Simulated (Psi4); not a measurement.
**C5H5N (pyridine): a chain of runs**

Aim: a structure relaxation (singlet C5H5N, PBE/pcseg-1), then a single-point energy (doublet C5H5N+, UPBE/pcseg-1), then a geometry optimisation (doublet C5H5N+, UPBE/pcseg-1), then a single-point energy (singlet C5H5N, PBE/pcseg-1) of C5H5N. 

The results are computed with Psi4 1.11.

**The experiment to reproduce.**

From NIST CCCBDB, for the gas: dipole moment 2.19 D.

The runs below are set against these values where they give the same quantity.

## Step 1: The system as given

The species is C5H5N (11 atoms), meant as a singlet with charge 0. SMILES: `c1ccncc1`. All atoms were displaced at random from a relaxed shape. The run starts from this shape.

Bond lengths: C1–C2 1.339 Å, C2–C3 1.396 Å, C3–N4 1.342 Å, N4–C5 1.447 Å, C1–C6 1.389 Å, C5–C6 1.310 Å, C1–H7 1.118 Å, C2–H8 1.031 Å, C3–H9 1.038 Å, C5–H10 1.029 Å, C6–H11 1.175 Å. Some angles: C1–C2–C3 118.9°, C2–C1–C6 122.9°, C2–C3–N4 119.5°, C3–N4–C5 118.7°, N4–C5–C6 120.9°, C1–C6–C5 117.9°, C1–C2–H8 119.5°, C3–C2–H8 121.4°, C2–C1–H7 123.2°, C6–C1–H7 112.9°.

## Step 2: A geometry optimisation at PBE/pcseg-1 (density fitting) (run 1)

job.inp

```
memory 1600 mb

molecule {
  0 1
  C     -1.30329498    -1.34929091    -1.02404448
  C     -0.74693882    -1.89860028     1.38330787
  C      0.80300699    -0.25322897     2.74192080
  N      1.64406173     1.86741413     1.63578662
  C      1.27613583     2.17962334    -1.05490748
  C     -0.21845234     0.66203909    -2.31711414
  H     -2.39032213    -2.64809401    -2.28589398
  H     -1.57736196    -3.44408633     2.23145286
  H      1.00397747    -0.35303674     4.68963506
  H      2.06109027     3.81325945    -1.76030256
  H     -0.60182675     0.83235633    -4.49694157
  units bohr
}

set {
  basis pcseg-1
}

e_tot, wfn = optimize("pbe", return_wfn=True)
```

Run with:

```bash
$ psi4 job.inp job.out -n 1
```

job.out:

```text
Psi4 1.11 release

gradient() will perform analytic gradient computation.

   => Loading Basis Set <=

    Name: PCSEG-1
    Role: ORBITAL
    Keyword: BASIS

         ---------------------------------------------------------
                                   SCF
                              RKS Reference
                        1 Threads,   1525 MiB Core
         ---------------------------------------------------------

  ==> Geometry <==

    Molecular point group: c1
    Full point group: C1

    Geometry (in Bohr), charge = 0, multiplicity = 1:

       Center              X                  Y                   Z               Mass
    ------------   -----------------  -----------------  -----------------  -----------------
         C           -1.546597709685    -1.557057931091    -1.252039770371    12.000000000000
         C           -0.990241549685    -2.106367301091     1.155312579629    12.000000000000
         C            0.559704260315    -0.460995991091     2.513925509629    12.000000000000
[... 7 lines of this table left out ...]
         H           -0.845129479685     0.624589308909    -4.724936860371     1.007825032230

  Running in c1 symmetry.

  Rotational constants: A =      0.20700  B =      0.19253  C =      0.09993 [cm^-1]
  Rotational constants: A =   6205.75216  B =   5771.80889  C =   2995.90759 [MHz]
  Nuclear repulsion =  206.975063989201061

  Charge       = 0
  Multiplicity = 1
  Electrons    = 42
  Nalpha       = 21
  Nbeta        = 21

  ==> Algorithm <==

  SCF Algorithm Type is DF.
  DIIS enabled.
  MOM disabled.
  Fractional occupation disabled.
  Guess Type is SAD.
  Energy threshold   = 1.00e-08
  Density threshold  = 1.00e-08
  Integral threshold = 1.00e-12

  ==> Primary Basis <==

  Basis Set: PCSEG-1
    Blend: PCSEG-1
    Number of shells: 51
    Number of basis functions: 109
    Number of Cartesian functions: 115
    Spherical Harmonics?: true
    Max angular momentum: 2

  ==> DFT Potential <==

   => LibXC <=

    Version 7.1.2

   => Composite Functional: PBE <=

    PBE GGA Exchange-Correlation Functional

    Deriv               =              1
    GGA                 =           TRUE
    Meta                =          FALSE

    Exchange Hybrid     =          FALSE
    MP2 Hybrid          =          FALSE

   => Exchange Functionals <=

    1.0000     XC_GGA_X_PBE

   => Correlation Functionals <=

    1.0000     XC_GGA_C_PBE

   => LibXC Density Thresholds  <==

    XC_GGA_C_PBE:  1.00E-12
    XC_GGA_X_PBE:  1.00E-15

   => Molecular Quadrature <=

    Radial Scheme          =       TREUTLER
    Pruning Scheme         =           NONE
    Nuclear Scheme         =       TREUTLER

    Blocking Scheme        =         OCTREE
    BS radius alpha        =              1
    Pruning alpha          =              1
    Radial Points          =             75
    Spherical Points       =            302
    Total Points           =         233531
    Total Blocks           =           1806
    Max Points             =            256
    Max Functions          =            109
    Weights Tolerance      =       1.00E-15

   => Loading Basis Set <=

    Name: (PCSEG-1 AUX)
    Role: JKFIT
    Keyword: DF_BASIS_SCF

  ==> Integral Setup <==

  DFHelper Memory: AOs need 0.052 GiB; user supplied 0.517 GiB.
  SCF_SUBTYPE=INCORE selected. In-core MEM_DF algorithm will be used.
  Using in-core AOs.

  ==> MemDFJK: Density-Fitted J/K Matrices <==

    J tasked:                   Yes
    K tasked:                    No
    wK tasked:                   No
    Memory [MiB]:               529
    Algorithm:                 Core
    Schwarz Cutoff:           1E-12
    Mask sparsity (%):       1.6497
    Fitting Condition:        1E-10

   => Auxiliary Basis Set <=

  Basis Set: (PCSEG-1 AUX)
    Blend: DEF2-UNIVERSAL-JKFIT
    Number of shells: 180
    Number of basis functions: 542
    Number of Cartesian functions: 638
    Spherical Harmonics?: true
    Max angular momentum: 4

  Cached 100.0% of DFT collocation blocks in 0.601 [GiB].

  Minimum eigenvalue in the overlap matrix is 9.1910543452E-04.
  Reciprocal condition number of the overlap matrix is 1.4885409037E-04.
    Using symmetric orthogonalization.

  ==> Pre-Iterations <==

  SCF Guess: Superposition of Atomic Densities via on-the-fly atomic UHF (no occupation information).

   -------------------------
    Irrep   Nso     Nmo
   -------------------------
     A        109     109
   -------------------------
    Total     109     109
   -------------------------

  ==> Iterations <==

                           Total Energy        Delta E     RMS |[F,P]|

[... 1 line left out ...]
   @DF-RKS iter   1:  -247.35449546440771    1.94305e-01   8.53936e-03 DIIS/ADIIS
[... 4 lines left out ...]
   @DF-RKS iter   6:  -247.88910814341591   -7.31953e-04   2.21216e-04 DIIS/ADIIS
[... 4 lines left out ...]
   @DF-RKS iter  11:  -247.88936661478309   -6.00690e-09   8.57896e-08 DIIS
[... 37 lines left out ...]
  @DF-RKS Final Energy:  -247.88936661482890
[... 7 lines left out ...]
    Empirical Dispersion Energy =           0.0000000000000000
[... 18 lines left out ...]
 Dipole Z            :          0.9290208           -1.3723706           -0.4433498
[... 130 lines left out ...]
	  Convergence Criteria     1.00e-06 *    3.00e-04 *             o    1.20e-03 *             o~
[... 141 lines left out ...]
   @DF-RKS iter   2:  -247.89216956076120    2.33510e-02   2.14822e-03 DIIS/ADIIS
[... 4 lines left out ...]
   @DF-RKS iter   7:  -247.92058297471067   -9.55650e-07   4.67566e-06 DIIS
[... 4 lines left out ...]
  Energy and wave function converged.
[... 18 lines left out ...]
    Two-Electron Energy =                 321.5669380306683252
[... 18 lines left out ...]
 Dipole X            :          0.7920352           -1.2710214           -0.4789862
[... 94 lines left out ...]
	Measures of convergence in internal coordinates in au.
[... 109 lines left out ...]
   @DF-RKS iter   0:  -247.92667383941279   -2.47927e+02   1.38269e-03
[... 4 lines left out ...]
   @DF-RKS iter   5:  -247.92445909572697   -7.48133e-06   5.67021e-06 DIIS
[... 4 lines left out ...]
   @DF-RKS iter  10:  -247.92445931256734   -1.83036e-11   9.99343e-09 DIIS
[... 18 lines left out ...]
    One-Electron Energy =                -739.1499811247288108
[... 4 lines left out ...]
    Total Energy =                       -247.9244593125673362
[... 107 lines left out ...]
	                                 ==> Convergence Check <==
[... 98 lines left out ...]
                           Total Energy        Delta E     RMS |[F,P]|
[... 5 lines left out ...]
   @DF-RKS iter   4:  -247.92480691982232   -2.67879e-06   9.38641e-06 DIIS
[... 4 lines left out ...]
   @DF-RKS iter   9:  -247.92480751740121   -8.32756e-12   2.03558e-08 DIIS
[... 18 lines left out ...]
    Nuclear Repulsion Energy =            204.8645304318824003
[... 4 lines left out ...]
    VV10 Nonlocal Energy =                  0.0000000000000000
[... 60 lines left out ...]
    Weights Tolerance      =       1.00E-15
[... 126 lines left out ...]
    Weights Tolerance      =       1.00E-15
[... 24 lines left out ...]
   @DF-RKS iter   3:  -247.92487575812464   -2.93690e-05   8.71067e-06 DIIS
[... 4 lines left out ...]
   @DF-RKS iter   8:  -247.92487623951033   -1.62856e-11   1.96810e-08 DIIS
[... 18 lines left out ...]
    Nuclear Repulsion Energy =            204.7979050454507899
[... 4 lines left out ...]
    VV10 Nonlocal Energy =                  0.0000000000000000
[... 60 lines left out ...]
    Weights Tolerance      =       1.00E-15
[... 126 lines left out ...]
    Weights Tolerance      =       1.00E-15
[... 24 lines left out ...]
   @DF-RKS iter   3:  -247.92488375775835   -6.56571e-06   2.67110e-06 DIIS
[... 4 lines left out ...]
   @DF-RKS iter   8:  -247.92488380133955   -1.44951e-12   5.64614e-09 DIIS
[... 18 lines left out ...]
    One-Electron Energy =                -738.9919451593539179
[... 4 lines left out ...]
    Total Energy =                       -247.9248838013395471
[... 107 lines left out ...]
	                                 ==> Convergence Check <==
[... 98 lines left out ...]
                           Total Energy        Delta E     RMS |[F,P]|
[... 5 lines left out ...]
   @DF-RKS iter   4:  -247.92488435533517   -6.16035e-09   3.64260e-07 DIIS
[... 4 lines left out ...]
  Energy and wave function converged.
[... 19 lines left out ...]
    Virtual:

      22A     -0.068520    23A     -0.056669    24A      0.020690
      25A      0.053197    26A      0.067811    27A      0.081694
      28A      0.090485    29A      0.098836    30A      0.164627
[... 25 lines of this table left out ...]
     106A      3.153377   107A      3.163879   108A      3.262707
     109A      3.666403

    Final Occupation by Irrep:
              A
    DOCC [    21 ]
    NA   [    21 ]
    NB   [    21 ]

  @DF-RKS Final Energy:  -247.92488435623295

   => Energetics <=

    Nuclear Repulsion Energy =            204.7965548162345044
    One-Electron Energy =                -738.9716740023212651
    Two-Electron Energy =                 321.7562975032425925
    DFT Exchange-Correlation Energy =     -35.5060626733888398
    Empirical Dispersion Energy =           0.0000000000000000
    VV10 Nonlocal Energy =                  0.0000000000000000
    Total Energy =                       -247.9248843562329512

Computation Completed

Properties will be evaluated at   0.000000,   0.000000,   0.000000 [a0]

Properties computed using the SCF density matrix

 Multipole Moments:

 ------------------------------------------------------------------------------------
     Multipole            Electronic (a.u.)      Nuclear  (a.u.)        Total (a.u.)
 ------------------------------------------------------------------------------------

 L = 1.  Multiply by 2.5417464519 to convert [e a0] to [Debye]
 Dipole X            :          0.7763996           -1.2716082           -0.4952086
 Dipole Y            :          0.8712165           -1.4268006           -0.5555842
 Dipole Z            :          0.7053259           -1.1551007           -0.4497748
 Magnitude           :                                                    0.8695992

 ------------------------------------------------------------------------------------

	total time  =          5 seconds =       0.08 minutes

         ------------------------------------------------------------
                                   SCF GRAD
         ------------------------------------------------------------

  ==> Geometry <==

    Molecular point group: c1
    Full point group: C1

    Geometry (in Bohr), charge = 0, multiplicity = 1:

       Center              X                  Y                   Z               Mass
    ------------   -----------------  -----------------  -----------------  -----------------
         C           -1.528877676152    -1.714737282958    -1.388236526371    12.000000000000
         C           -1.060967070339    -2.098358686723     1.187067346024    12.000000000000
         C            0.461045982809    -0.348966699586     2.469323521968    12.000000000000
[... 7 lines of this table left out ...]
         H           -0.766584806641     0.780290410050    -4.576891336696     1.007825032230

  Nuclear repulsion =  204.796554816234504

   => Molecular Quadrature <=

    Radial Scheme          =       TREUTLER
    Pruning Scheme         =           NONE
    Nuclear Scheme         =       TREUTLER

    Blocking Scheme        =         OCTREE
    BS radius alpha        =              1
    Pruning alpha          =              1
    Radial Points          =             75
    Spherical Points       =            302
    Total Points           =         233628
    Total Blocks           =           1801
    Max Points             =            256
    Max Functions          =            109
    Weights Tolerance      =       1.00E-15

  -Total Gradient:
     Atom            X                  Y                   Z
    ------   -----------------  -----------------  -----------------
       1       -0.000002695716    -0.000018014831     0.000018042855
       2       -0.000063996269    -0.000043068426    -0.000053675546
       3        0.000037080198     0.000046728614     0.000033069727
[... 7 lines of this table left out ...]
      11        0.000002616984     0.000014892061    -0.000004489912

	total time  =          2 seconds =       0.03 minutes

    			-----------------------------------------

    			 OPTKING 3.0: for geometry optimizations

    			        with contributions from

    			-----------------------------------------

	                            ===> Fragment 1 <==

	 Z (Atomic Numbers)          Masses                          Geom
	       6.000000            12.000000         -1.52887768 -1.71473728 -1.38823653
	       6.000000            12.000000         -1.06096707 -2.09835869  1.18706735
	       6.000000            12.000000          0.46104598 -0.34896670  2.46932352
[... 7 lines of this table left out ...]
	       1.000000             1.007825         -0.76658481  0.78029041 -4.57689134

	 - Coordinate -           - BOHR/RAD -       - ANG/DEG -
	 R(1,2)           =         2.645429           1.399901
	 R(1,6)           =         2.645561           1.399971
	 R(1,7)           =         2.073543           1.097271
[... 43 lines of this table left out ...]
	 D(10,5,6,11)     =        -0.000156          -0.008943

	        --- Internal Coordinate Step in ANG or DEG, aJ/ANG or AJ/DEG ---
	-------------------------------------------------------------------------------
	           Coordinate      Previous         Force          Change          New
	           ----------      --------        ------          ------        ------
	               R(1,2)       1.39990        0.00029        0.00005       1.39995
	               R(1,6)       1.39997       -0.00007       -0.00001       1.39996
	               R(1,7)       1.09727        0.00007        0.00001       1.09728
[... 43 lines of this table left out ...]
	         D(10,5,6,11)      -0.00894        0.00000        0.00121      -0.00773
	-------------------------------------------------------------------------------

	                                 ==> Convergence Check <==

	Measures of convergence in internal coordinates in au.

	Criteria marked as inactive (o), active & met (*), and active & unmet ( ).

	----------------------------------------------------------------------------------------------
	   Step    Total Energy     Delta E     Max Force     RMS Force      Max Disp      RMS Disp
	----------------------------------------------------------------------------------------------
	  Convergence Criteria     1.00e-06 *    3.00e-04 *             o    1.20e-03 *             o
	----------------------------------------------------------------------------------------------
	     7    -247.92488436   -5.55e-07 *    4.57e-05 *    1.30e-05 o    3.49e-04 *    1.31e-04 o  ~
	----------------------------------------------------------------------------------------------

Next Geometry in Ang
	Fragment 1 (Ang)

	    C  -0.8089702741  -0.9073956889  -0.7346278102
	    C  -0.5613579931  -1.1104182228   0.6282072261
	    C   0.2440748903  -0.1847599168   1.3067050861
[... 7 lines of this table left out ...]
	    H  -0.4056103795   0.4127672840  -2.4220617252

    Final optimized geometry and variables:
    Molecular point group: c1
    Full point group: C1

    Geometry (in Bohr), charge = 0, multiplicity = 1:

    C           -1.528877676152    -1.714737282958    -1.388236526371
    C           -1.060967070339    -2.098358686723     1.187067346024
    C            0.461045982809    -0.348966699586     2.469323521968
[... 7 lines of this table left out ...]
    H           -0.766584806641     0.780290410050    -4.576891336696

    Psi4 run time: 0:00:50.36

[set-up sections that repeat, and orbital energies of the middle runs, are left out above]
```

The script printed:

```text
Optimizer: Optimization complete!
```

Wall time 51 s (1 thread of Intel Xeon 6975P-C (Granite Rapids), shared host); peak memory 0.95 GiB.

The path in brief:

```tsv
step	energy from the first frame kept (eV)	largest force (eV/Å)
0	0.0000	5.8679
1	-0.8494	2.0749
2	-0.9549	0.5892
3	-0.9644	0.2251
4	-0.9663	0.0672
5	-0.9665	0.0211
6	-0.9665	0.0048
```

After the run. Bond lengths: C1–C2 1.400 Å, C2–C3 1.402 Å, C3–N4 1.346 Å, N4–C5 1.346 Å, C1–C6 1.400 Å, C5–C6 1.402 Å, C1–H7 1.097 Å, C2–H8 1.097 Å, C3–H9 1.100 Å, C5–H10 1.100 Å, C6–H11 1.097 Å. Some angles: C1–C2–C3 118.5°, C2–C1–C6 118.5°, C2–C3–N4 123.8°, C3–N4–C5 116.9°, N4–C5–C6 123.8°, C1–C6–C5 118.5°, C1–C2–H8 121.2°, C3–C2–H8 120.3°, C2–C1–H7 120.8°, C6–C1–H7 120.8°.

## Step 3: The doublet cation: the energy at UPBE/pcseg-1 (density fitting) (run 2)

c5h5n.in

```
memory 1.6 GB

molecule geom {
  1 2
  C     -0.680297    -0.797454    -0.613973
  C     -0.432689    -1.000458     0.748819
  C      0.372725    -0.074720     1.427360
  N      0.926738     1.004916     0.845257
  C      0.678614     1.184906    -0.465304
  C     -0.112079     0.320683    -1.235919
  H     -1.305168    -1.498494    -1.181498
  H     -0.855206    -1.861633     1.280700
  H      0.587000    -0.204750     2.498660
  H      1.140081     2.072550    -0.923179
  H     -0.276909     0.522857    -2.301337
}

set {
  basis pcseg-1
  reference uks
}

energy("pbe")
print_variables()
```

Run with:

```bash
$ psi4 c5h5n.in c5h5n.out -n 1
```

c5h5n.out, shortened:

```text
[...]
  Running in c1 symmetry.
[...]
  Nuclear repulsion =  204.796557265549211
[...]
  Multiplicity = 2
[...]
  Nalpha       = 21
  Nbeta        = 20
[...]
    Number of basis functions: 109
[...]
   @DF-UKS iter   1:  -247.26664195622504    2.14490e-01   6.51948e-03 ADIIS/DIIS
[...]
   @DF-UKS iter  13:  -247.57845016245787   -4.48905e-08   2.87320e-07 DIIS
[...]
   @S^2 Observed:                7.540279576E-01
[...]
  @DF-UKS Final Energy:  -247.57845016245787
   => Energetics <=
    Nuclear Repulsion Energy =            204.7965572655492110
    One-Electron Energy =                -728.8385874095520194
    Two-Electron Energy =                 311.6202613896530238
    DFT Exchange-Correlation Energy =     -35.1566814081080281
    Empirical Dispersion Energy =           0.0000000000000000
    VV10 Nonlocal Energy =                  0.0000000000000000
    Total Energy =                       -247.5784501624578695
  UHF NO Occupations:
  HONO-2 :   19  A 1.9995329
  HONO-1 :   20  A 1.9987767
[...]
```

It took 12 s on 1 thread of Intel Xeon 6975P-C (Granite Rapids), shared host; peak memory 0.88 GiB.

(Part 1 of 3 ends here.)
